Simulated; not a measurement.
## Data sheet: SrTiO₃ (DFT)

SrTiO₃:
```xyz
5
Lattice="3.8548 0.0000 0.0000 0.0000 3.8548 0.0000 0.0000 0.0000 3.8548" Properties=species:S:1:pos:R:3 pbc="T T T"
Sr     0.0000     0.0000     0.0000
Ti     1.9274     1.9274     1.9274
O      1.9274     0.0000     1.9274
O      0.0000     1.9274     1.9274
O      1.9274     1.9274     0.0000
```

Space group Pm-3m (No. 221), cubic perovskite; conventional cell a = 3.8548 Å, b = 3.8548 Å, c = 3.8548 Å, α = 90.00°, β = 90.00°, γ = 90.00°.

Method: plane-wave PAW LDA. Structure relaxed to zero pressure with the same functional. Other levels are named where they apply.

Cell and energy:

- Volume per atom = 11.46 Å³
- Density = 5.32 g/cm³
- Formation energy from the elements (no fitted shifts) = -3.37 eV/atom

Electronic structure:

- Band gap = 1.86 eV (indirect)
- Valence-band maximum = at R
- Conduction-band minimum = at Γ
- Smallest direct gap on the standard path = 2.17 eV
- Electron effective mass, band 1 of 3 at the edge = 5.6 along [100], 0.79 along [110], 0.62 along [111] (mₑ)
- Electron effective mass, band 2 of 3 at the edge = 0.36 along [100], 0.58 along [110], 0.48 along [111] (mₑ)
- Electron effective mass, band 3 of 3 at the edge = 0.36 along [100], 0.36 along [110], 0.48 along [111] (mₑ)

Mechanics:

- Bulk modulus (Birch–Murnaghan fit): 202 GPa
- Pressure derivative B′: 4.4
- Elastic constants (relaxed ions, GPa): C11 = 384, C12 = 111, C44 = 119
- Mechanical stability: stable (all eigenvalues of C positive)
- Hill bulk and shear moduli: 202 and 126 GPa
- Young's modulus: 312 GPa
- Poisson's ratio: 0.24
- Debye temperature from the elastic constants: 712 K

Dielectric response:

Electronic dielectric constant ε∞ (DFPT): 6.30
Born charges (a third of the trace): Sr +2.56, Ti +7.32, O -3.29 e

Phonons:

- Highest zone-centre frequency (without LO–TO term) = 557 cm^-1
- Zone-centre stability = unstable, softest mode 22i cm⁻¹
- Dynamical stability on the path = unstable, down to 97i cm⁻¹

Measured values beside these (the calculation is for a static lattice, so differences also hold thermal and zero-point effects unless the basis says static lattice):

| quantity | measured | LDA | basis and source |
|---|---|---|---|
| gap (eV) | 3.59 | 1.86 (no spin–orbit coupling) | indirect; static lattice; as given in Anna Miglio, Véronique Brousseau-Couture, Emile Godbout et al., npj Computational Materials (2020), arXiv:2011.12765 |
| a (Å) | 3.890 | 3.855 | 0 K or low temperature; 0 K; cubic phase extrapolated to 0 K; as given in D. I. Bilc, R. Orlando, R. Shaltaf et al., Physical Review B (2008), arXiv:0805.0753 |
| ε∞ | 5.20 | 6.30 | temperature not stated; as given in Aleksandr Pishtshev, Physica B Condensed Matter (2010), arXiv:1006.0353 |
| C11 (GPa) | 318 | 384 | room temperature; 273 K; as given in Carl M Frostenson, Erik Jedvik Granhed, Vivekanand Shukla et al., Electronic Structure (2021), arXiv:2109.07393 |
| C12 (GPa) | 103 | 111 | room temperature; 273 K; as given in Carl M Frostenson, Erik Jedvik Granhed, Vivekanand Shukla et al., Electronic Structure (2021), arXiv:2109.07393 |
| C44 (GPa) | 124 | 119 | room temperature; 273 K; as given in Carl M Frostenson, Erik Jedvik Granhed, Vivekanand Shukla et al., Electronic Structure (2021), arXiv:2109.07393 |

The cell was relaxed with LDA under the symmetry of its start. No spin polarisation was allowed. The references are the lowest solids computed at this level, not always the standard phases (solids in place of the gases). Scalar-relativistic: spin–orbit coupling is off unless named, which matters more the heavier the elements.

Potentials: the earlier of the program's two PAW sets. The files were generated under PBE; for other functionals the program regenerates the frozen cores, and for LDA and PBEsol the local potential too.
